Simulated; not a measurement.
**CH₃F₂S radical: search for a transition state**

Wanted: the transition state of a hydrogen abstraction (form H1–S5 and break H1–C2). The guess is relaxed with those distances held, a saddle search follows, and vibrations and two downhill relaxations check it.

Program: an electronic-structure code, Gaussian basis. Level of theory: PBE0-D4, def2-SVP first, then def2-TZVP. These are calculated values, not measurements.

## 1. The starting structure

The guess: 7 atoms, charge 0, spin multiplicity 2.

Atoms are counted from 1 here; the program's logs count them from 0.

Bond lengths: H1–S5 1.336 Å, C2–F3 1.334 Å, C2–F4 1.335 Å, C2–H6 1.083 Å, S5–H7 1.328 Å. Angles: F3–C2–F4 110.3°, F3–C2–H6 114.6°, F4–C2–H6 114.5°, H1–S5–H7 92.3°.

Geometry (Å):

```xyz
7
CH3F2S
H     0.7844    0.8430    0.6309
C    -0.9109   -0.4414    0.0822
F    -1.0766   -0.2154   -1.2224
F    -1.8045    0.2537    0.7898
S     1.9828    0.3423    0.3193
H    -0.8392   -1.4873    0.3524
H     1.8640    0.7052   -0.9522
```

Distances that are to change: H1–S5 1.34 Å, H1–C2 2.20 Å.

## 2. Relaxing the guess with the reacting distances held

The input, hold/in.yaml:

```yaml
crystal:
  periodic: [false, false, false]
  atoms:
    - {symbol: H, position_ang: [0.784400, 0.843000, 0.630900]}
    - {symbol: C, position_ang: [-0.910900, -0.441400, 0.082200]}
    - {symbol: F, position_ang: [-1.076600, -0.215400, -1.222400]}
    - {symbol: F, position_ang: [-1.804500, 0.253700, 0.789800]}
    - {symbol: S, position_ang: [1.982800, 0.342300, 0.319300]}
    - {symbol: H, position_ang: [-0.839200, -1.487300, 0.352400]}
    - {symbol: H, position_ang: [1.864000, 0.705200, -0.952200]}
basis:
  gaussian: {orbitals: def2-SVP}
magnetization: {spin_polarized: true, initial_magnetization: 1}
hamiltonian: {xc: pbe0, dispersion: d4}
relax: {f_tol: 0.04, max_steps: 150, escape_saddle: false, constraints: [{distance: [0, 4]}, {distance: [0, 1]}]}
```

Command:

```sh
dft run in.yaml --threads 4 --pin off --events-out ev --progress --plain --max-ram 9574MiB
```

The log of the run:

```text
Functional definition: PBE0
  name "PBE0"
  cite "Adamo & Barone, J. Chem. Phys. 110, 6158 (1999) doi:10.1063/1.478522"
  cite "Perdew, Burke & Ernzerhof, Phys. Rev. Lett. 77, 3865 (1996) doi:10.1103/PhysRevLett.77.3865"
  parent pbe
  parameter a = 0.25
  parameter kappa = 0.804
  parameter beta = 0.06672455060314922
  exchange = (1 - a)*pbe_x(kappa = kappa, mu = beta*pi^2/3) + a*exact_x
  correlation = pbe_c(beta = beta)
783 factors; integrals over basis functions are off by at most 4.0e-4 eV
mean field evaluation 1: about -17333.0698 eV, gradient 1.6e1 eV
mean field evaluation 2: about -17333.1735 eV, gradient 1.7e1 eV
mean field evaluation 4: about -17334.0050 eV, gradient 6.1e-1 eV
mean field evaluation 8: about -17334.0408 eV, gradient 2.9e-2 eV
mean field evaluation 16: about -17334.0408 eV, gradient 6.7e-5 eV
mean field -17334.04082506 eV, -637.0142508860 hartree, gradient 6.7e-5 eV, S^2 0.752904; 0 other end points of the search recorded, 0 dependent functions left out
the calculation of the forces begins
reference -17334.04084189 eV, -637.0142515047 hartree; 22, 21 occupied and 53, 54 virtual orbitals, 783 factors
relax step   1: F+E_penalty+E_count = -17334.11841340 eV  Δ(F+E_penalty+E_count) = +0.000e0 eV  max|allowed force component| = 1.090e0 eV/Å  Δτ_max = 0.0000 Å  (28 SCF iters, accepted)
  distance H 0 - S 4 held at 1.335649 Å   reaction = -5.6789e-1 eV/Å
  distance H 0 - C 1 held at 2.196542 Å   reaction = -3.0363e-1 eV/Å
these checks for a lower state are left out or cut short: starts, cluster_reference, orbital_swaps, neighbouring_geometries, increment
783 factors; integrals over basis functions are off by at most 4.2e-4 eV
mean field -17334.12443375 eV, -637.0173234487 hartree, gradient 9.8e-6 eV, S^2 0.752755; 0 other end points of the search recorded, 0 dependent functions left out
the calculation of the forces begins
reference -17334.12445075 eV, -637.0173240734 hartree; 22, 21 occupied and 53, 54 virtual orbitals, 783 factors
relax step   2: F+E_penalty+E_count = -17334.19849883 eV  Δ(F+E_penalty+E_count) = -8.009e-2 eV  max|allowed force component| = 4.958e-1 eV/Å  Δτ_max = 0.1911 Å  (30 SCF iters, accepted)
  distance H 0 - S 4 held at 1.335649 Å   reaction = -6.0186e-1 eV/Å
  distance H 0 - C 1 held at 2.196542 Å   reaction = -2.8308e-1 eV/Å
these checks for a lower state are left out or cut short: starts, cluster_reference, orbital_swaps, neighbouring_geometries, increment
783 factors; integrals over basis functions are off by at most 4.3e-4 eV
mean field -17334.15289297 eV, -637.0183693059 hartree, gradient 2.2e-5 eV, S^2 0.752558; 0 other end points of the search recorded, 0 dependent functions left out
the calculation of the forces begins
reference -17334.15290998 eV, -637.0183699311 hartree; 22, 21 occupied and 53, 54 virtual orbitals, 783 factors
relax step   3: F+E_penalty+E_count = -17334.22367228 eV  Δ(F+E_penalty+E_count) = -2.517e-2 eV  max|allowed force component| = 5.166e-1 eV/Å  Δτ_max = 0.1869 Å  (29 SCF iters, accepted)
  distance H 0 - S 4 held at 1.335649 Å   reaction = -6.9850e-1 eV/Å
  distance H 0 - C 1 held at 2.196542 Å   reaction = -3.1089e-1 eV/Å
these checks for a lower state are left out or cut short: starts, cluster_reference, orbital_swaps, neighbouring_geometries, increment
783 factors; integrals over basis functions are off by at most 4.0e-4 eV
mean field evaluation 32: about -17334.1165 eV, gradient 1.7e-1 eV
mean field -17334.14779817 eV, -637.0181820756 hartree, gradient 1.5e-5 eV, S^2 0.752676; 0 other end points of the search recorded, 0 dependent functions left out
the calculation of the forces begins
reference -17334.14781509 eV, -637.0181826972 hartree; 22, 21 occupied and 53, 54 virtual orbitals, 783 factors
relax step   4: F+E_penalty+E_count = -17334.21861983 eV  Δ(F+E_penalty+E_count) = +5.052e-3 eV  max|allowed force component| = 5.664e-1 eV/Å  Δτ_max = 0.1252 Å  (30 SCF iters, rejected (line search))
  distance H 0 - S 4 held at 1.335649 Å   reaction = -4.3474e-1 eV/Å
  distance H 0 - C 1 held at 2.196542 Å   reaction = +4.5600e-1 eV/Å
these checks for a lower state are left out or cut short: starts, cluster_reference, orbital_swaps, neighbouring_geometries, increment
783 factors; integrals over basis functions are off by at most 4.2e-4 eV
mean field -17334.16822707 eV, -637.0189328236 hartree, gradient 1.5e-5 eV, S^2 0.752546; 0 other end points of the search recorded, 0 dependent functions left out
the calculation of the forces begins
reference -17334.16824420 eV, -637.0189334531 hartree; 22, 21 occupied and 53, 54 virtual orbitals, 783 factors
relax step   5: F+E_penalty+E_count = -17334.23849659 eV  Δ(F+E_penalty+E_count) = -1.482e-2 eV  max|allowed force component| = 5.525e-2 eV/Å  Δτ_max = 0.0612 Å  (32 SCF iters, accepted)
  distance H 0 - S 4 held at 1.335649 Å   reaction = -6.5879e-1 eV/Å
  distance H 0 - C 1 held at 2.196542 Å   reaction = -1.2185e-1 eV/Å
these checks for a lower state are left out or cut short: starts, cluster_reference, orbital_swaps, neighbouring_geometries, increment
783 factors; integrals over basis functions are off by at most 4.1e-4 eV
mean field -17334.17260260 eV, -637.0190936214 hartree, gradient 2.3e-5 eV, S^2 0.752479; 0 other end points of the search recorded, 0 dependent functions left out
the calculation of the forces begins
reference -17334.17261992 eV, -637.0190942579 hartree; 22, 21 occupied and 53, 54 virtual orbitals, 783 factors
relax step   6: F+E_penalty+E_count = -17334.24185149 eV  Δ(F+E_penalty+E_count) = -3.355e-3 eV  max|allowed force component| = 1.376e-1 eV/Å  Δτ_max = 0.1002 Å  (30 SCF iters, accepted)
  distance H 0 - S 4 held at 1.335649 Å   reaction = -7.0409e-1 eV/Å
  distance H 0 - C 1 held at 2.196542 Å   reaction = -1.9135e-1 eV/Å
these checks for a lower state are left out or cut short: starts, cluster_reference, orbital_swaps, neighbouring_geometries, increment
783 factors; integrals over basis functions are off by at most 4.1e-4 eV
mean field -17334.17450665 eV, -637.0191635941 hartree, gradient 1.4e-5 eV, S^2 0.752490; 0 other end points of the search recorded, 0 dependent functions left out
the calculation of the forces begins
reference -17334.17452376 eV, -637.0191642226 hartree; 22, 21 occupied and 53, 54 virtual orbitals, 783 factors
relax step   7: F+E_penalty+E_count = -17334.24447408 eV  Δ(F+E_penalty+E_count) = -2.623e-3 eV  max|allowed force component| = 1.797e-1 eV/Å  Δτ_max = 0.1014 Å  (31 SCF iters, accepted)
  distance H 0 - S 4 held at 1.335649 Å   reaction = -6.6254e-1 eV/Å
  distance H 0 - C 1 held at 2.196542 Å   reaction = -1.1883e-1 eV/Å
these checks for a lower state are left out or cut short: starts, cluster_reference, orbital_swaps, neighbouring_geometries, increment
783 factors; integrals over basis functions are off by at most 4.0e-4 eV
mean field evaluation 64: about -17334.1760 eV, gradient 1.4e-5 eV
mean field -17334.17600434 eV, -637.0192186329 hartree, gradient 1.4e-5 eV, S^2 0.752474; 0 other end points of the search recorded, 0 dependent functions left out
the calculation of the forces begins
reference -17334.17602132 eV, -637.0192192570 hartree; 22, 21 occupied and 53, 54 virtual orbitals, 783 factors
relax step   8: F+E_penalty+E_count = -17334.24630592 eV  Δ(F+E_penalty+E_count) = -1.832e-3 eV  max|allowed force component| = 1.100e-1 eV/Å  Δτ_max = 0.0403 Å  (33 SCF iters, accepted)
  distance H 0 - S 4 held at 1.335649 Å   reaction = -6.5175e-1 eV/Å
  distance H 0 - C 1 held at 2.196542 Å   reaction = -1.1649e-1 eV/Å
these checks for a lower state are left out or cut short: starts, cluster_reference, orbital_swaps, neighbouring_geometries, increment
783 factors; integrals over basis functions are off by at most 4.0e-4 eV
mean field -17334.17647011 eV, -637.0192357498 hartree, gradient 1.4e-5 eV, S^2 0.752451; 0 other end points of the search recorded, 0 dependent functions left out
the calculation of the forces begins
reference -17334.17648705 eV, -637.0192363722 hartree; 22, 21 occupied and 53, 54 virtual orbitals, 783 factors
relax step   9: F+E_penalty+E_count = -17334.24744096 eV  Δ(F+E_penalty+E_count) = -1.135e-3 eV  max|allowed force component| = 9.191e-2 eV/Å  Δτ_max = 0.0548 Å  (32 SCF iters, accepted)
  distance H 0 - S 4 held at 1.335649 Å   reaction = -6.5979e-1 eV/Å
  distance H 0 - C 1 held at 2.196542 Å   reaction = -1.6433e-1 eV/Å
these checks for a lower state are left out or cut short: starts, cluster_reference, orbital_swaps, neighbouring_geometries, increment
783 factors; integrals over basis functions are off by at most 4.0e-4 eV
mean field -17334.17663345 eV, -637.0192417524 hartree, gradient 1.5e-5 eV, S^2 0.752436; 0 other end points of the search recorded, 0 dependent functions left out
the calculation of the forces begins
reference -17334.17665034 eV, -637.0192423732 hartree; 22, 21 occupied and 53, 54 virtual orbitals, 783 factors
relax step  10: F+E_penalty+E_count = -17334.24772242 eV  Δ(F+E_penalty+E_count) = -2.815e-4 eV  max|allowed force component| = 4.529e-2 eV/Å  Δτ_max = 0.0256 Å  (33 SCF iters, accepted)
  distance H 0 - S 4 held at 1.335649 Å   reaction = -6.4974e-1 eV/Å
  distance H 0 - C 1 held at 2.196542 Å   reaction = -1.5269e-1 eV/Å
these checks for a lower state are left out or cut short: starts, cluster_reference, orbital_swaps, neighbouring_geometries, increment
783 factors; integrals over basis functions are off by at most 4.0e-4 eV
mean field -17334.17640110 eV, -637.0192332137 hartree, gradient 1.6e-5 eV, S^2 0.752435; 0 other end points of the search recorded, 0 dependent functions left out
the calculation of the forces begins
reference -17334.17641798 eV, -637.0192338340 hartree; 22, 21 occupied and 53, 54 virtual orbitals, 783 factors
relax step  11: F+E_penalty+E_count = -17334.24776797 eV  Δ(F+E_penalty+E_count) = -4.555e-5 eV  max|allowed force component| = 7.630e-3 eV/Å  Δτ_max = 0.0180 Å  (33 SCF iters, accepted)
  distance H 0 - S 4 held at 1.335649 Å   reaction = -6.4297e-1 eV/Å
  distance H 0 - C 1 held at 2.196542 Å   reaction = -1.3895e-1 eV/Å
783 factors; integrals over basis functions are off by at most 4.0e-4 eV
mean field evaluation 96: about -17334.1764 eV, gradient 2.0e-2 eV
mean field -17334.17640110 eV, -637.0192332137 hartree, gradient 1.6e-5 eV, S^2 0.752435; 1 other end points of the search recorded, 0 dependent functions left out
the calculation of the forces begins
reference -17334.17641798 eV, -637.0192338340 hartree; 22, 21 occupied and 53, 54 virtual orbitals, 783 factors
Total energy: -17334.24778484 eV, -637.0218565179 hartree
Atom 0 at     0.909959     0.508334     0.587347 Å, force    -0.499597     0.073179     0.179779 eV/Å
Atom 1 at    -1.068183    -0.344124     0.157153 Å, force    -0.130190    -0.047672    -0.028176 eV/Å
Atom 2 at    -1.002626    -0.153268    -1.143774 Å, force     0.000073     0.000248     0.000379 eV/Å
Atom 3 at    -2.199101     0.099646     0.659566 Å, force     0.003760    -0.001878    -0.000610 eV/Å
Atom 4 at     2.206255     0.460043     0.269160 Å, force     0.622085    -0.018210    -0.160139 eV/Å
Atom 5 at    -0.788175    -1.356842     0.483701 Å, force     0.002166    -0.002042     0.001138 eV/Å
Atom 6 at     1.941873     0.786311    -1.013154 Å, force     0.001703    -0.003625     0.007630 eV/Å
Dipole moment:    -0.181964    -0.179177    -0.045217 e Å
```

Wall time 22 s (4 threads of Arm Neoverse N1, shared host); peak memory 0.19 GiB.

Step by step: (the energy doesn't fall at every step)

```
step  energy from step 1 (eV)  largest force component (eV/Å)
   1                   0.0000                          1.0901
   2                  -0.0801                          0.4958
   3                  -0.1053                          0.5166
   4                  -0.1002                          0.5664
   5                  -0.1201                          0.0552
   6                  -0.1234                          0.1376
   7                  -0.1261                          0.1797
   8                  -0.1279                          0.1100
   9                  -0.1290                          0.0919
  10                  -0.1293                          0.0453
  11                  -0.1294                          0.0076
```

Distances of close pairs at the start and the end, largest changes first:

```
 bond  before (Å)  after (Å)  change (Å)
S5–H7       1.328      1.349      +0.022
C2–F4       1.335      1.315      -0.020
C2–F3       1.334      1.316      -0.018
C2–H6       1.083      1.100      +0.018
H1–S5       1.336      1.336      +0.000
```

(Continued in part 2 of 2.)
